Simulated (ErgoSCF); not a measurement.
# UB3PW91(Ergo)/pcseg-1 run of C2H6S (dimethyl sulfide)

Aim: the vertical ionisation energy of C2H6S (dimethyl sulfide) at UB3PW91(Ergo)/pcseg-1, from 2 runs. 

The results are computed with ErgoSCF 3.8.

2 further runs of the same task are left out: 2 that didn't finish.

**Experimental background.**

NIST CCCBDB quotes, for the gas: dipole moment 1.5 D.

How close the calculation comes is told below.

**1. The system as given**

The species is C2H6S (9 atoms), meant as a singlet with charge 0. SMILES: `CSC`. Geometry: relaxed at PBE0-D4/def2-TZVP.

Bond lengths: C1–S2 1.795 Å, S2–C3 1.795 Å, C1–H4 1.092 Å, C1–H5 1.090 Å, C1–H6 1.092 Å, C3–H7 1.092 Å, C3–H8 1.090 Å, C3–H9 1.092 Å. Some angles: C1–S2–C3 99.4°, S2–C1–H4 111.2°, S2–C1–H5 107.2°, S2–C1–H6 111.2°, S2–C3–H7 111.2°, S2–C3–H8 107.2°, S2–C3–H9 111.2°, H4–C1–H5 108.7°, H4–C1–H6 109.7°, H5–C1–H6 108.7°.

**2. A single-point energy at UB3PW91(Ergo)/pcseg-1**

mol.xyz reads:

```xyz
9
C2H6S
C     -0.474900     1.046900    -0.732500
S      0.826500    -0.185400    -0.836000
C      0.522600    -1.063400     0.700100
H     -1.461300     0.579200    -0.706700
H     -0.404700     1.666000    -1.627400
H     -0.347400     1.684100     0.145100
H     -0.474300    -1.508800     0.710500
H      1.262800    -1.861300     0.767400
H      0.639300    -0.403800     1.562500
```

The basis set pcseg-1 is read from a file made from the Basis Set Exchange's data (not shown).

On the command line:

```
$ ergo -m mol.xyz -e 'set_nthreads(1)' -e 'scf.force_unrestricted = 1' -e 'scf.max_number_of_iterations = 80' -e 'tmpdir = "."' -e 'basis = "pcseg-1"' -e 'scf.output_mulliken_pop = 1' -e 'scf.starting_guess_disturbance = 0.02' -e 'run "B3PW91"'
```

Log:

```text
[...]
INDF Weighted mixed functional:
[...]
INSC Energy   1 =       -175.72315982306
[...]
INDE PURIFICATION CONVERGED after 37 iterations
[...]
INDE PURIFICATION CONVERGED after 37 iterations
[...]
INDE PURIFICATION CONVERGED after 32 iterations
[...]
INDE E(LUMO) - E(HOMO) <=          0.30711245208 =          8.35695559455 eV
[...]
INSC Energy  23 =       -477.92289505174  ( diff     -0.000000000001819 )
[...]
RESC CONVERGED after  23 iterations.
RESC FINAL ENERGY:       -477.92289505174
RESC FINAL <S2> =          0.00000000000
[...]
INSC SCF: dipole_moment_x [atomic units] =      -0.46037694
INSC SCF: dipole_moment_y [atomic units] =       0.10158669
INSC SCF: dipole_moment_z [atomic units] =       0.47019664
[...]
```

Wall time 2.3 min (1 thread of AMD EPYC 7R43 (Zen 3), shared host); peak memory 0.26 GiB.

**3. The doublet cation, same level**

geom.xyz reads:

```xyz
9

C     -0.474900     1.046900    -0.732500
S      0.826500    -0.185400    -0.836000
C      0.522600    -1.063400     0.700100
H     -1.461300     0.579200    -0.706700
H     -0.404700     1.666000    -1.627400
H     -0.347400     1.684100     0.145100
H     -0.474300    -1.508800     0.710500
H      1.262800    -1.861300     0.767400
H      0.639300    -0.403800     1.562500
```

The basis set pcseg-1 is read from a file made from the Basis Set Exchange's data (not shown).

On the command line:

```
$ ergo -m geom.xyz -e 'set_nthreads(1)' -e 'tmpdir = "."' -e 'scf.starting_guess_disturbance = 0.02' -e 'charge = 1' -e 'basis = "pcseg-1"' -e 'scf.output_mulliken_pop = 1' -e 'spin_polarization = 1' -e 'scf.max_number_of_iterations = 80' -e 'run "B3PW91"'
```

Log:

```text
[...]
INDF Weighted mixed functional:
[...]
INSC Energy   1 =       -172.27015622379
[...]
INDE PURIFICATION CONVERGED after 37 iterations
[...]
INDE PURIFICATION CONVERGED after 27 iterations
[...]
INDE PURIFICATION CONVERGED after 34 iterations
[...]
INDE E(LUMO) - E(HOMO) <=          0.18572843811 =          5.05392829037 eV
[...]
INSC Energy  23 =       -477.60519688966  ( diff     -0.000000000001933 )
[...]
RESC CONVERGED after  23 iterations.
RESC FINAL ENERGY:       -477.60519688966
RESC FINAL <S2> =          0.75528594597
[...]
INSC SCF: dipole_moment_x [atomic units] =       0.42670399
INSC SCF: dipole_moment_y [atomic units] =      -0.09981912
INSC SCF: dipole_moment_z [atomic units] =      -0.42039533
[...]
```

Run time: 2.5 min. Hardware: 1 thread of AMD EPYC 7R43 (Zen 3), shared host; peak memory 0.26 GiB.

**4. What came out**

Level: UB3PW91(Ergo)/pcseg-1.

| quantity | value |
| --- | --- |
| singlet C2H6S: total energy | -477.92290 Eh |
| singlet C2H6S: dipole moment | 1.69 D |
| doublet cation: total energy | -477.60520 Eh |
| doublet cation: ⟨S²⟩ | 0.755 |
| vertical ionisation energy (to the doublet cation) | 8.645 eV |

The vertical ionisation energy comes to 8.65 eV (199 kcal/mol). Experiment gives 1.50 D for the dipole moment (NIST CCCBDB), so the computed value is 0.19 D (13 %) too high.
